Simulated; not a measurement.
# PH4 (doublet): one geometry, many settings at distance P1–H2 = 1.228 Å

What do other methods and options give for PH4 (doublet) at this geometry, and how long do they take?

Computed with an electronic-structure code, Gaussian basis. Level: the settings change from run to run.

15 further runs of the same task are left out: 11 that didn't finish, 4 set aside as unsound or not needed.

## Step 1: The geometry

The geometry derives from a PBE0/def2-TZVP stationary point (not a proven minimum). One bond is set to the value named and the two fragments are kept rigid.

5 atoms, charge 0, spin multiplicity 2.

Atoms are counted from 1 here; the program's logs count them from 0.

Bond lengths: P1–H2 1.228 Å, P1–H3 1.410 Å, P1–H4 1.410 Å, P1–H5 1.519 Å. Angles: H2–P1–H3 92.8°, H2–P1–H4 92.8°, H2–P1–H5 171.2°, H3–P1–H4 99.8°, H3–P1–H5 92.8°, H4–P1–H5 92.8°.

## Step 2: MP2 on UHF/6-31G

Contents of in.yaml:

```yaml
crystal:
  periodic: [false, false, false]
  atoms:
    - {symbol: P, position_ang: [0.046267, 0.000000, -0.008357]}
    - {symbol: H, position_ang: [0.139998, 0.000000, -1.232775]}
    - {symbol: H, position_ang: [-0.861990, 1.078238, -0.008357]}
    - {symbol: H, position_ang: [-0.861990, -1.078238, -0.008357]}
    - {symbol: H, position_ang: [0.162217, 0.000000, 1.506311]}
basis:
  gaussian: {orbitals: 6-31G}
magnetization: {spin_polarized: true, initial_magnetization: 1}
correlation: {method: mp2, electrons: all}
accuracy: high
output: {forces: true}
```

Command:

```
$ dft run in.yaml --threads 1 --pin off --events-out ev --progress --plain --max-ram 2393MiB
```

What it wrote:

```text
Functional definition: HF
  name "HF"
  cite "Fock, Z. Phys. 61, 126 (1930) doi:10.1007/BF01340294"
  parent pbe
  exchange = exact_x
  correlation = 0
472 factors; integrals over basis functions are off by at most 4.0e-9 eV
mean field evaluation 1: about -9328.3371 eV, gradient 7.1e0 eV
mean field evaluation 2: about -9328.3427 eV, gradient 7.1e0 eV
mean field evaluation 4: about -9328.9038 eV, gradient 6.8e-1 eV
mean field evaluation 8: about -9328.9151 eV, gradient 9.3e-7 eV
mean field -9328.91513524 eV, -342.8313078544 hartree, gradient 2.6e-8 eV, S^2 0.768646; 0 other end points of the search recorded, 0 dependent functions left out
reference -9328.91513524 eV, -342.8313078544 hartree; 10, 9 occupied and 11, 12 virtual orbitals, 472 factors
second order -1.89379054 eV of doubles, -0.00000000 eV of singles
the calculation of the forces begins
mean field evaluation 16: about -9328.9151 eV, gradient 2.6e-8 eV
Total energy: -9330.80892579 eV, -342.9009033732 hartree
Atom 0 at     0.046267     0.000000    -0.008357 Å, force    -0.341667     0.000000     6.000061 eV/Å
Atom 1 at     0.139998     0.000000    -1.232775 Å, force     0.884257    -0.000000    -8.322834 eV/Å
Atom 2 at    -0.861990     1.078238    -0.008357 Å, force    -0.305593     0.631975     0.228478 eV/Å
Atom 3 at    -0.861990    -1.078238    -0.008357 Å, force    -0.305593    -0.631975     0.228478 eV/Å
Atom 4 at     0.162217     0.000000     1.506311 Å, force     0.068596    -0.000000     1.865816 eV/Å
Dipole moment:    -0.181652    -0.000000    -0.193142 e Å
```

It took 0.9 s on 1 thread of Intel Xeon Platinum 8259CL at 2.50GHz, shared host.

From the report: ⟨S²⟩ of the determinant 0.769 (pure doublet: 0.75).

## Step 3: HF/6-31G

in.yaml: that of step 2 with these lines changed.

```diff
@@ -11,4 +11,3 @@
 magnetization: {spin_polarized: true, initial_magnetization: 1}
-correlation: {method: mp2, electrons: all}
-accuracy: high
-output: {forces: true}
+hamiltonian: {xc: hf, pseudopotentials: {relativity: scalar}}
+output: {orbitals: {seedname: orbitals}}
```

Launched as before.

What it wrote:

```text
Functional definition: HF
  name "HF"
  cite "Fock, Z. Phys. 61, 126 (1930) doi:10.1007/BF01340294"
  parent pbe
  exchange = exact_x
  correlation = 0
271 factors; integrals over basis functions are off by at most 2.2e-4 eV
mean field evaluation 1: about -9348.2619 eV, gradient 7.1e0 eV
mean field evaluation 2: about -9348.2669 eV, gradient 7.1e0 eV
mean field evaluation 4: about -9348.8290 eV, gradient 6.8e-1 eV
mean field evaluation 8: about -9348.8405 eV, gradient 1.1e-5 eV
mean field -9348.84047035 eV, -343.5635504135 hartree, gradient 2.1e-5 eV, S^2 0.768818; 0 other end points of the search recorded, 0 dependent functions left out
reference -9348.84047035 eV, -343.5635504135 hartree; 10, 9 occupied and 11, 12 virtual orbitals, 271 factors
Total energy: -9348.84047035 eV, -343.5635504135 hartree
Relativity: scalar
```

It took 0.21 s on 1 thread of Intel Xeon Platinum 8259CL at 2.50GHz, shared host.

From the report: ⟨S²⟩ of the determinant 0.769 (pure doublet: 0.75).

## Step 4: CCSD(T)/6-31G*

in.yaml: that of step 3 with these lines changed.

```diff
@@ -9,5 +9,6 @@
 basis:
-  gaussian: {orbitals: 6-31G}
-magnetization: {spin_polarized: true, initial_magnetization: 1}
-hamiltonian: {xc: hf, pseudopotentials: {relativity: scalar}}
-output: {orbitals: {seedname: orbitals}}
+  gaussian: {orbitals: "6-31G*", fitting: {mean_field: def2-universal-jkfit}}
+magnetization: {spin_polarized: false, initial_magnetization: 1}
+hamiltonian: {xc: {name: r2SCAN}}
+correlation: {method: ccsd_t, electrons: outside_noble_gas, diis_vectors: 12}
+scf: {lower_state_search: off}
```

The command is unchanged.

What it wrote, shortened:

```text
Functional definition: r2SCAN
  name "r2SCAN"
  cite "Furness, Kaplan, Ning, Perdew & Sun, J. Phys. Chem. Lett. 11, 8208 (2020) doi:10.1021/acs.jpclett.0c02405"
  cite "Furness, Kaplan, Ning, Perdew & Sun, J. Phys. Chem. Lett. 11, 9248 (2020) doi:10.1021/acs.jpclett.0c03077"
  parent r2scan
[...]
200 factors; integrals over basis functions are off by at most 1.1e-1 eV
[...]
mean field -9348.95932402 eV, -343.5679182056 hartree, gradient 5.8e-6 eV, S^2 0.750000; 0 other end points of the search recorded, 0 dependent functions left out
5 core orbitals not correlated: weight in the atoms' cores, before any rotation towards them, 1.000 or more for the frozen orbitals, at most 0.000 for the correlated occupied ones
reference -9330.66076414 eV, -342.8954585332 hartree; 5, 4 occupied and 17, 18 virtual orbitals, 200 factors
second order -3.02546554 eV of doubles, -0.18335113 eV of singles
cycle   1  -3.67930706 eV  change   -4.7e-1 eV  update   5.1e-2
[...]
cycle   9  -3.86677519 eV  change    2.7e-6 eV  update   5.7e-6
perturbative correction -0.08360903 eV, -0.0030725751 hartree
Total energy: -9334.61114836 eV, -343.0406324756 hartree
Checks for a lower state left out: stability, starts, cluster_reference, orbital_swaps, neighbouring_geometries, increment
```

Run time: 1.5 s. Hardware: 1 thread of Intel Xeon Platinum 8259CL at 2.50GHz, shared host.

From the report: correlation -3.9504 eV; T1 0.018; largest double amplitude 0.05. The orbitals are Kohn-Sham ones, so correlation energy and T1 don't compare with those on Hartree-Fock orbitals.

## Step 5: NEVPT2(9,5)/6-31G

in.yaml: that of step 4 with these lines changed.

```diff
@@ -9,6 +9,4 @@
 basis:
-  gaussian: {orbitals: "6-31G*", fitting: {mean_field: def2-universal-jkfit}}
+  gaussian: {orbitals: 6-31G}
 magnetization: {spin_polarized: false, initial_magnetization: 1}
-hamiltonian: {xc: {name: r2SCAN}}
-correlation: {method: ccsd_t, electrons: outside_noble_gas, diis_vectors: 12}
-scf: {lower_state_search: off}
+correlation: {method: sc_nevpt2, electrons: all, active_space: {window: {electrons: 9, orbitals: 5}}}
```

Same command.

What it wrote:

```text
Functional definition: HF
  name "HF"
  cite "Fock, Z. Phys. 61, 126 (1930) doi:10.1007/BF01340294"
  parent pbe
  exchange = exact_x
  correlation = 0
268 factors; integrals over basis functions are off by at most 2.2e-4 eV
mean field evaluation 1: about -9328.3397 eV, gradient 8.9e0 eV
mean field evaluation 2: about -9328.3447 eV, gradient 8.9e0 eV
mean field evaluation 4: about -9328.7746 eV, gradient 3.7e-1 eV
mean field evaluation 8: about -9328.7774 eV, gradient 1.4e-6 eV
mean field -9328.77738988 eV, -342.8262458057 hartree, gradient 2.4e-6 eV, S^2 0.750000; 0 other end points of the search recorded, 0 dependent functions left out
reference -9328.77738988 eV, -342.8262458057 hartree; 10, 9 occupied and 11, 12 virtual orbitals, 268 factors
state -9328.77738988 eV, -342.8262458057 hartree
state -9328.77738988 eV, -342.8262458057 hartree; corrected -9330.51938174 eV, -342.8902628257 hartree
Total energy: -9330.51938174 eV, -342.8902628257 hartree
```

Run time: 0.3 s. Hardware: 1 thread of Intel Xeon Platinum 8259CL at 2.50GHz, shared host.

From the report: 4 determinants; active occupations 2.00, 2.00, 2.00, 2.00, 1.00.

## Step 6: MP2 on UHF/6-31G*

in.yaml: that of step 5 with these lines changed.

```diff
@@ -9,4 +9,5 @@
 basis:
-  gaussian: {orbitals: 6-31G}
-magnetization: {spin_polarized: false, initial_magnetization: 1}
-correlation: {method: sc_nevpt2, electrons: all, active_space: {window: {electrons: 9, orbitals: 5}}}
+  gaussian: {orbitals: "6-31G*"}
+magnetization: {spin_polarized: true, initial_magnetization: 1}
+correlation: {method: mp2, electrons: outside_noble_gas}
+accuracy: high
```

The command is unchanged.

What it wrote:

```text
Functional definition: HF
  name "HF"
  cite "Fock, Z. Phys. 61, 126 (1930) doi:10.1007/BF01340294"
  parent pbe
  exchange = exact_x
  correlation = 0
527 factors; integrals over basis functions are off by at most 4.1e-9 eV
mean field evaluation 1: about -9330.2381 eV, gradient 7.8e0 eV
mean field evaluation 2: about -9330.2678 eV, gradient 7.9e0 eV
mean field evaluation 4: about -9330.9770 eV, gradient 7.2e-1 eV
mean field evaluation 8: about -9330.9884 eV, gradient 2.4e-3 eV
mean field -9330.98843404 eV, -342.9075001799 hartree, gradient 2.6e-8 eV, S^2 0.769101; 0 other end points of the search recorded, 0 dependent functions left out
5 core orbitals not correlated: weight in the atoms' cores, before any rotation towards them, 1.000 or more for the frozen orbitals, at most 0.000 for the correlated occupied ones
reference -9330.98843404 eV, -342.9075001799 hartree; 5, 4 occupied and 17, 18 virtual orbitals, 527 factors
second order -2.84007108 eV of doubles, -0.00000000 eV of singles
Total energy: -9333.82850512 eV, -343.0118708670 hartree
```

Run time: 0.36 s. Hardware: 1 thread of Intel Xeon Platinum 8259CL at 2.50GHz, shared host.

From the report: ⟨S²⟩ of the determinant 0.769 (pure doublet: 0.75).

## Step 7: CCSD/aug-cc-pVDZ

in.yaml: that of step 6 with these lines changed.

```diff
@@ -9,5 +9,5 @@
 basis:
-  gaussian: {orbitals: "6-31G*"}
-magnetization: {spin_polarized: true, initial_magnetization: 1}
-correlation: {method: mp2, electrons: outside_noble_gas}
-accuracy: high
+  gaussian: {orbitals: aug-cc-pVDZ}
+magnetization: {spin_polarized: false, initial_magnetization: 1}
+hamiltonian: {xc: {name: PBE0}}
+correlation: {method: ccsd, electrons: outside_noble_gas, diis_vectors: 12}
```

The command is unchanged.

What it wrote, shortened:

```text
Functional definition: PBE0
  name "PBE0"
  cite "Adamo & Barone, J. Chem. Phys. 110, 6158 (1999) doi:10.1063/1.478522"
  cite "Perdew, Burke & Ernzerhof, Phys. Rev. Lett. 77, 3865 (1996) doi:10.1103/PhysRevLett.77.3865"
  parent pbe
[...]
612 factors; integrals over basis functions are off by at most 1.1e-3 eV
[...]
mean field -9346.64119007 eV, -343.4827283542 hartree, gradient 9.0e-7 eV, S^2 0.750000; 0 other end points of the search recorded, 0 dependent functions left out
5 core orbitals not correlated: weight in the atoms' cores, before any rotation towards them, 1.000 or more for the frozen orbitals, at most 0.000 for the correlated occupied ones
reference -9331.26324175 eV, -342.9175991770 hartree; 5, 4 occupied and 53, 54 virtual orbitals, 612 factors
second order -4.33273760 eV of doubles, -0.20672244 eV of singles
cycle   1  -5.09390938 eV  change   -5.6e-1 eV  update   5.0e-2
[...]
cycle  10  -5.28150348 eV  change   -1.8e-6 eV  update   5.9e-6
Total energy: -9336.54474523 eV, -343.1116908499 hartree
```

It took 5.5 s on 1 thread of Intel Xeon Platinum 8259CL at 2.50GHz, shared host.

From the report: correlation -5.2815 eV; T1 0.019; largest double amplitude 0.03. The orbitals are Kohn-Sham ones, so correlation energy and T1 don't compare with those on Hartree-Fock orbitals.

## Step 8: CCSDT(Q)/B/6-31G

in.yaml: that of step 7 with these lines changed.

```diff
@@ -9,5 +9,5 @@
 basis:
-  gaussian: {orbitals: aug-cc-pVDZ}
+  gaussian: {orbitals: 6-31G}
 magnetization: {spin_polarized: false, initial_magnetization: 1}
-hamiltonian: {xc: {name: PBE0}}
-correlation: {method: ccsd, electrons: outside_noble_gas, diis_vectors: 12}
+hamiltonian: {xc: {name: B3LYP}}
+correlation: {method: ccsdt_q_b, electrons: outside_noble_gas, diis_vectors: 1}
```

Launched as before.

What it wrote:

```text
Functional definition: B3LYP
  name "B3LYP"
  cite "Stephens, Devlin, Chabalowski & Frisch, J. Phys. Chem. 98, 11623 (1994) doi:10.1021/j100096a001"
  cite "Becke, Phys. Rev. A 38, 3098 (1988) doi:10.1103/PhysRevA.38.3098"
  cite "Lee, Yang & Parr, Phys. Rev. B 37, 785 (1988) doi:10.1103/PhysRevB.37.785"
  cite "Vosko, Wilk & Nusair, Can. J. Phys. 58, 1200 (1980) doi:10.1139/p80-159"
  parameter a0 = 0.2
  parameter ax = 0.72
  parameter ac = 0.81
  exchange = (1 - a0 - ax)*slater_x + ax*b88_x + a0*exact_x
  correlation = (1 - ac)*vwn_rpa_c + ac*lyp_c
451 factors; integrals over basis functions are off by at most 1.3e-7 eV
mean field evaluation 1: about -9348.6030 eV, gradient 6.6e0 eV
mean field evaluation 2: about -9348.7033 eV, gradient 6.4e0 eV
mean field evaluation 4: about -9348.8898 eV, gradient 4.8e-1 eV
mean field evaluation 8: about -9348.8913 eV, gradient 6.9e-3 eV
mean field evaluation 16: about -9348.8913 eV, gradient 4.4e-6 eV
mean field -9348.89127976 eV, -343.5654176249 hartree, gradient 4.4e-6 eV, S^2 0.750000; 0 other end points of the search recorded, 0 dependent functions left out
5 core orbitals not correlated: weight in the atoms' cores, before any rotation towards them, 1.000 or more for the frozen orbitals, at most 0.000 for the correlated occupied ones
reference -9328.64392829 eV, -342.8213411826 hartree; 5, 4 occupied and 11, 12 virtual orbitals, 451 factors
second order -1.88826506 eV of doubles, -0.15328310 eV of singles
cycle   1  -2.47378124 eV  change   -4.4e-1 eV  update   5.2e-2
cycle   2  -2.67971184 eV  change   -2.1e-1 eV  update   2.1e-2
cycle   3  -2.69065628 eV  change   -1.1e-2 eV  update   4.6e-3
cycle   4  -2.69265074 eV  change   -2.0e-3 eV  update   2.0e-3
cycle   5  -2.69164467 eV  change    1.0e-3 eV  update   7.8e-4
cycle   6  -2.69083292 eV  change    8.1e-4 eV  update   3.9e-4
cycle   7  -2.69053491 eV  change    3.0e-4 eV  update   1.7e-4
cycle   8  -2.69043146 eV  change    1.0e-4 eV  update   7.9e-5
cycle   9  -2.69041227 eV  change    1.9e-5 eV  update   3.7e-5
cycle  10  -2.69040496 eV  change    7.3e-6 eV  update   2.1e-5
cycle  11  -2.69040238 eV  change    2.6e-6 eV  update   1.2e-5
cycle  12  -2.69040128 eV  change    1.1e-6 eV  update   6.8e-6
cycle  13  -2.69040137 eV  change   -9.0e-8 eV  update   3.5e-6
cycle  14  -2.69040181 eV  change   -4.4e-7 eV  update   1.9e-6
cycle  15  -2.69040215 eV  change   -3.4e-7 eV  update   9.5e-7
perturbative correction -0.00119545 eV, -0.0000439318 hartree
Total energy: -9331.33552589 eV, -342.9202555700 hartree
```

It took 7 s on 1 thread of Intel Xeon Platinum 8259CL at 2.50GHz, shared host.

From the report: correlation -2.6916 eV; T1 0.019; largest double amplitude 0.05. The orbitals are Kohn-Sham ones, so correlation energy and T1 don't compare with those on Hartree-Fock orbitals.

## Step 9: CISDT/6-31G

in.yaml: that of step 8 with these lines changed.

```diff
@@ -11,3 +11,2 @@
 magnetization: {spin_polarized: false, initial_magnetization: 1}
-hamiltonian: {xc: {name: B3LYP}}
-correlation: {method: ccsdt_q_b, electrons: outside_noble_gas, diis_vectors: 1}
+correlation: {active_space: {ras: {orbitals: [4, 1, 11], electrons: 9, max_holes: 3, max_particles: 3}, fixed_orbitals: true}}
```

Launched as before.

What it wrote:

```text
Functional definition: HF
  name "HF"
  cite "Fock, Z. Phys. 61, 126 (1930) doi:10.1007/BF01340294"
  parent pbe
  exchange = exact_x
  correlation = 0
268 factors; integrals over basis functions are off by at most 2.2e-4 eV
mean field evaluation 1: about -9328.3397 eV, gradient 8.9e0 eV
mean field evaluation 2: about -9328.3447 eV, gradient 8.9e0 eV
mean field evaluation 4: about -9328.7746 eV, gradient 3.7e-1 eV
mean field evaluation 8: about -9328.7774 eV, gradient 1.4e-6 eV
mean field -9328.77738988 eV, -342.8262458057 hartree, gradient 2.4e-6 eV, S^2 0.750000; 0 other end points of the search recorded, 0 dependent functions left out
reference -9328.77738988 eV, -342.8262458057 hartree; 10, 9 occupied and 11, 12 virtual orbitals, 268 factors
state -9331.30290608 eV, -342.9190568140 hartree
Total energy: -9331.30290608 eV, -342.9190568140 hartree
```

Wall time 1.4 s (1 thread of Intel Xeon Platinum 8259CL at 2.50GHz, shared host).

From the report: 37,813 determinants.

## Step 10: MP2 on UHF/6-31G

in.yaml: that of step 9 with these lines changed.

```diff
@@ -10,3 +10,6 @@
   gaussian: {orbitals: 6-31G}
-magnetization: {spin_polarized: false, initial_magnetization: 1}
-correlation: {active_space: {ras: {orbitals: [4, 1, 11], electrons: 9, max_holes: 3, max_particles: 3}, fixed_orbitals: true}}
+magnetization: {spin_polarized: true, initial_magnetization: 1}
+correlation: {method: mp2, electrons: all}
+accuracy: high
+scf: {lower_state_search: off}
+output: {forces: true}
```

Same command.

What it wrote, shortened:

```text
Functional definition: HF
  name "HF"
  cite "Fock, Z. Phys. 61, 126 (1930) doi:10.1007/BF01340294"
  parent pbe
[...]
472 factors; integrals over basis functions are off by at most 4.0e-9 eV
[...]
mean field -9328.91513524 eV, -342.8313078544 hartree, gradient 2.6e-8 eV, S^2 0.768646; 0 other end points of the search recorded, 0 dependent functions left out
reference -9328.91513524 eV, -342.8313078544 hartree; 10, 9 occupied and 11, 12 virtual orbitals, 472 factors
second order -1.89379054 eV of doubles, -0.00000000 eV of singles
[...]
Total energy: -9330.80892579 eV, -342.9009033732 hartree
Atom 0 at     0.046267     0.000000    -0.008357 Å, force    -0.341667     0.000000     6.000061 eV/Å
Atom 1 at     0.139998     0.000000    -1.232775 Å, force     0.884257    -0.000000    -8.322834 eV/Å
Atom 2 at    -0.861990     1.078238    -0.008357 Å, force    -0.305593     0.631975     0.228478 eV/Å
Atom 3 at    -0.861990    -1.078238    -0.008357 Å, force    -0.305593    -0.631975     0.228478 eV/Å
Atom 4 at     0.162217     0.000000     1.506311 Å, force     0.068596    -0.000000     1.865816 eV/Å
Dipole moment:    -0.181652    -0.000000    -0.193142 e Å
Checks for a lower state left out: starts, cluster_reference, orbital_swaps, neighbouring_geometries, increment
```

Run time: 0.81 s. Hardware: 1 thread of Intel Xeon Platinum 8259CL at 2.50GHz, shared host.

From the report: ⟨S²⟩ of the determinant 0.769 (pure doublet: 0.75).

## Step 11: All runs side by side

Where basis and cores are those of an earlier FCI/6-31G run (-9331.3809 eV), and the state is the same kind, the miss against it is given.

```csv
level,correlated,functions,energy (eV),from FCI (meV),time
MP2 on UHF/6-31G,all,21,-9330.8089,,0.9 s
HF/6-31G (relativity set),,21,-9348.8405,,0.21 s
CCSD(T)/6-31G* (on r2SCAN orbitals),outside noble gas,27,-9334.6111,,1.5 s
"NEVPT2(9,5)/6-31G",all,21,-9330.5194,,0.3 s
MP2 on UHF/6-31G*,outside noble gas,27,-9333.8285,,0.36 s
CCSD/aug-cc-pVDZ (on PBE0 orbitals),outside noble gas,63,-9336.5447,,5.5 s
CCSDT(Q)/B/6-31G (on B3LYP orbitals),outside noble gas,21,-9331.3355,45.4,7 s
CISDT/6-31G,outside noble gas,21,-9331.3029,78.0,1.4 s
MP2 on UHF/6-31G,all,21,-9330.8089,,0.81 s
```

## Step 12: Summary of results

| quantity | value |
| --- | --- |
| runs | 9 |
| quickest | HF/6-31G (relativity set), 0.21 s |
| slowest | CCSDT(Q)/B/6-31G (on B3LYP orbitals), 7 s |

**Reading.** Total energies in different bases, with other cores or another treatment of relativity can't be set against each other. CCSDT(Q)/B/6-31G (on B3LYP orbitals) took 33 times as long as HF/6-31G (relativity set); the jobs differ in more than the method. Among the correlated runs with a miss given, it spans +45 to +78 meV. Cores frozen from Kohn-Sham orbitals shift the total energy.
